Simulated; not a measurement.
# BSiH (singlet): correlated methods under varied settings at distance Si1–B2 = 3.682 Å

What do other methods and options give for BSiH (singlet) at this geometry, and how long do they take?

Method: the settings change from run to run; program: unnamed code, Gaussian basis.

18 further runs of the same task are left out: 2 for a mislabelled method, 13 that didn't finish, 3 set aside as unsound or not needed.

### 1 The geometry

The geometry derives from a PBE0/def2-TZVP stationary point (not a proven minimum). One bond is set to the value named and the two fragments are kept rigid.

3 atoms, charge 0, spin multiplicity 1.

Atoms are counted from 1 here; the program's logs count them from 0.

Bond lengths: Si1–H3 1.516 Å.

### 2 CASSCF(2,8)/6-31G*

The input, in.yaml:

```yaml
crystal:
  periodic: [false, false, false]
  atoms:
    - {symbol: Si, position_ang: [0.000000, 0.000000, 0.722045]}
    - {symbol: B, position_ang: [0.000000, 0.000000, -2.959955]}
    - {symbol: H, position_ang: [0.000000, 0.000000, 2.237910]}
basis:
  gaussian: {orbitals: "6-31G*", fitting: {mean_field: def2-universal-jkfit}}
correlation: {active_space: {window: {electrons: 2, orbitals: 8}}}
accuracy: high
scf: {lower_state_search: off}
output: {forces: true}
```

Launch:

```bash
> dft run in.yaml --threads 1 --pin off --events-out ev --progress --plain --max-ram 2393MiB
```

Output:

```text
Functional definition: HF
  name "HF"
  cite "Fock, Z. Phys. 61, 126 (1930) doi:10.1007/BF01340294"
  parent pbe
  exchange = exact_x
  correlation = 0
these checks for a lower state are left out or cut short: stability, starts, cluster_reference, orbital_swaps, neighbouring_geometries, increment
221 factors; integrals over basis functions are off by at most 8.8e-2 eV
mean field evaluation 1: about -8537.0053 eV, gradient 1.3e1 eV
mean field evaluation 2: about -8530.1981 eV, gradient 3.8e1 eV
mean field evaluation 4: about -8539.4737 eV, gradient 2.5e0 eV
mean field evaluation 8: about -8539.5212 eV, gradient 2.8e-5 eV
mean field -8539.52123506 eV, -313.8216170929 hartree, gradient 2.3e-8 eV, S^2 0.000000; 0 other end points of the search recorded, 0 dependent functions left out
reference -8539.52123506 eV, -313.8216170929 hartree; 10, 10 occupied and 26, 26 virtual orbitals, 221 factors
state -8542.38395108 eV, -313.9268199665 hartree
the calculation of the forces begins
Total energy: -8542.38395108 eV, -313.9268199665 hartree
Atom 0 at     0.000000     0.000000     0.722045 Å, force    -0.000000     0.000000     0.024651 eV/Å
Atom 1 at     0.000000     0.000000    -2.959955 Å, force     0.000000     0.000000     0.009669 eV/Å
Atom 2 at     0.000000     0.000000     2.237910 Å, force    -0.000000    -0.000000    -0.034320 eV/Å
Dipole moment:     0.000000    -0.000000     0.135320 e Å
Checks for a lower state left out: stability, starts, cluster_reference, orbital_swaps, neighbouring_geometries, increment
```

Wall time 1.7 s (1 thread of Arm Neoverse V1, shared host).

From the report: 64 determinants; active occupations 0.58, 0.58, 0.42, 0.42, 0.00, 0.00, 0.00, 0.00.

### 3 CCSD on UHF/6-31G*

The input, in.yaml:

```yaml
crystal:
  periodic: [false, false, false]
  atoms:
    - {symbol: Si, position_ang: [0.000000, 0.000000, 0.722045]}
    - {symbol: B, position_ang: [0.000000, 0.000000, -2.959955]}
    - {symbol: H, position_ang: [0.000000, 0.000000, 2.237910]}
basis:
  gaussian: {orbitals: "6-31G*"}
magnetization: {spin_polarized: true, initial_magnetization: 0}
hamiltonian: {pseudopotentials: {relativity: none}}
correlation: {method: ccsd, electrons: outside_noble_gas}
output: {forces: true}
```

The command is unchanged.

Output (excerpt; [...] marks lines left out):

```text
Functional definition: HF
  name "HF"
  cite "Fock, Z. Phys. 61, 126 (1930) doi:10.1007/BF01340294"
  parent pbe
[...]
336 factors; integrals over basis functions are off by at most 9.9e-4 eV
[...]
mean field -8542.54110740 eV, -313.9325953545 hartree, gradient 8.9e-7 eV, S^2 1.016114; 39 other end points of the search recorded, 0 dependent functions left out
determinant -8542.54110740 eV, -313.9325953545 hartree, with singles and doubles -8546.12253527 eV, -314.0642104011 hartree
determinant -8542.52068543 eV, -313.9318448610 hartree, with singles and doubles -8546.10456849 eV, -314.0635501344 hartree
determinant -8542.39241014 eV, -313.9271308309 hartree, with singles and doubles -8546.00525359 eV, -314.0599003789 hartree
determinant -8540.40804226 eV, -313.8542066565 hartree, with singles and doubles -8544.24406607 eV, -313.9951779314 hartree
[...]
determinant -8538.49292747 eV, -313.7838274860 hartree, with singles and doubles -8544.49909265 eV, -314.0045499855 hartree
6 core orbitals not correlated: weight in the atoms' cores, before any rotation towards them, 1.000 or more for the frozen orbitals, at most 0.000 for the correlated occupied ones
reference -8542.54110740 eV, -313.9325953545 hartree; 4, 4 occupied and 26, 26 virtual orbitals, 336 factors
second order -2.46698628 eV of doubles, -0.00000000 eV of singles
cycle   1  -3.58087237 eV  change    3.0e-6 eV  update   4.7e-6
[...]
cycle  18  -3.58086942 eV  change    1.9e-8 eV  update   2.0e-8
[...]
Total energy: -8546.12197681 eV, -314.0641898783 hartree
Atom 0 at     0.000000     0.000000     0.722045 Å, force    -0.000000     0.000000    -0.357635 eV/Å
Atom 1 at     0.000000     0.000000    -2.959955 Å, force     0.000000     0.000000     0.027040 eV/Å
Atom 2 at     0.000000     0.000000     2.237910 Å, force    -0.000000    -0.000000     0.330595 eV/Å
Dipole moment:     0.000000    -0.000000     0.111814 e Å
```

Wall time 8.5 s (1 thread of Arm Neoverse V1, shared host).

From the report: ⟨S²⟩ of the determinant 1.016 (pure singlet: 0.00); correlation -3.5809 eV; T1 0.014; largest double amplitude 0.12. The determinant is far from a pure spin state, so its energy mixes those of several spin states (harmless only where they are near-degenerate, as at dissociation).

### 4 BCCD on UHF/cc-pVDZ

The input, in.yaml:

```yaml
crystal:
  periodic: [false, false, false]
  atoms:
    - {symbol: Si, position_ang: [0.000000, 0.000000, 0.722045]}
    - {symbol: B, position_ang: [0.000000, 0.000000, -2.959955]}
    - {symbol: H, position_ang: [0.000000, 0.000000, 2.237910]}
basis:
  gaussian: {orbitals: cc-pVDZ}
magnetization: {spin_polarized: true, initial_magnetization: 0}
correlation: {method: bccd, electrons: outside_noble_gas}
accuracy: high
output: {forces: true}
```

The command is unchanged.

Output (excerpt; [...] marks lines left out):

```text
Functional definition: HF
  name "HF"
  cite "Fock, Z. Phys. 61, 126 (1930) doi:10.1007/BF01340294"
  parent pbe
[...]
697 factors; integrals over basis functions are off by at most 2.9e-9 eV
[...]
mean field -8543.27777315 eV, -313.9596673217 hartree, gradient 6.7e-8 eV, S^2 1.025264; 37 other end points of the search recorded, 0 dependent functions left out
determinant -8543.27777315 eV, -313.9596673217 hartree, with singles and doubles -8547.32775510 eV, -314.1085014130 hartree
determinant -8543.25529439 eV, -313.9588412426 hartree, with singles and doubles -8547.30904384 eV, -314.1078137870 hartree
determinant -8543.11053978 eV, -313.9535216088 hartree, with singles and doubles -8547.19705852 eV, -314.1036984022 hartree
determinant -8541.15372149 eV, -313.8816098628 hartree, with singles and doubles -8545.28369152 eV, -314.0333834620 hartree
[...]
determinant -8543.11053978 eV, -313.9535216088 hartree, with singles and doubles -8547.19667339 eV, -314.1036842492 hartree
6 core orbitals not correlated: weight in the atoms' cores, before any rotation towards them, 1.000 or more for the frozen orbitals, at most 0.000 for the correlated occupied ones
reference -8543.27777315 eV, -313.9596673217 hartree; 4, 4 occupied and 27, 27 virtual orbitals, 697 factors
second order -2.79625385 eV of doubles, -0.00000000 eV of singles
cycle   1  -4.04753462 eV  change    1.7e-3 eV  update   2.5e-3
[...]
cycle  34  -4.04528480 eV  change  -1.5e-10 eV  update  6.1e-10
[...]
Total energy: -8547.32305795 eV, -314.1083287960 hartree
Atom 0 at     0.000000     0.000000     0.722045 Å, force    -0.000000     0.000000    -0.360558 eV/Å
Atom 1 at     0.000000     0.000000    -2.959955 Å, force     0.000000    -0.000000     0.031448 eV/Å
Atom 2 at     0.000000     0.000000     2.237910 Å, force     0.000000    -0.000000     0.329110 eV/Å
Dipole moment:     0.000000    -0.000000     0.089936 e Å
```

It took 18 s on 1 thread of Arm Neoverse V1, shared host.

From the report: ⟨S²⟩ of the determinant 1.025 (pure singlet: 0.00); correlation -4.0453 eV; largest double amplitude 0.11. The determinant is far from a pure spin state, so its energy mixes those of several spin states (harmless only where they are near-degenerate, as at dissociation).

### 5 The runs in one table

Where basis and cores are those of an earlier UCCSDT(Q)/cc-pVDZ run (-8547.4351 eV), and the state is the same kind, the miss against it is given.

```
              level         correlated  functions  energy (eV)  from UCCSDT(Q) (meV)   time
 CASSCF(2,8)/6-31G*                            36   -8542.3840                        1.7 s
 CCSD on UHF/6-31G*  outside noble gas         36   -8546.1220                        8.5 s
BCCD on UHF/cc-pVDZ  outside noble gas         37   -8547.3231                 112.0   18 s
```

### 6 Summary of results

| quantity | value |
| --- | --- |
| runs | 3 |
| quickest | CASSCF(2,8)/6-31G*, 1.7 s |
| slowest | BCCD on UHF/cc-pVDZ, 18 s |

**Reading.** Total energies in different bases, with other cores or another treatment of relativity can't be set against each other. BCCD on UHF/cc-pVDZ took 11 times as long as CASSCF(2,8)/6-31G*; the jobs differ in more than the method.
